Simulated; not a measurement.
Problem. C (graphite, P6_3/mmc) is relaxed with the unnamed program at the LDA level (PAW). What lattice parameters of the conventional cell result?

Solution. a = 2.445 Å, c = 6.671 Å.

Problem. Is it a metal or does it have a gap at this level?

Solution. No gap at this level.

Measured, for comparison: c (Å) 6.670 [0 K or low temperature; as given in Kristian Berland, Øyvind Borck, Per Hyldgaard, Computer Physics Communications (2010), arXiv:1007.3305] against 6.671. The calculation is for a static lattice.

The cell was relaxed with LDA under the symmetry of its start. A crystal of weakly bound layers computed without a dispersion correction: the cell and the soft elastic constants depend strongly on that.

Potentials: the later of the program's two PAW sets.
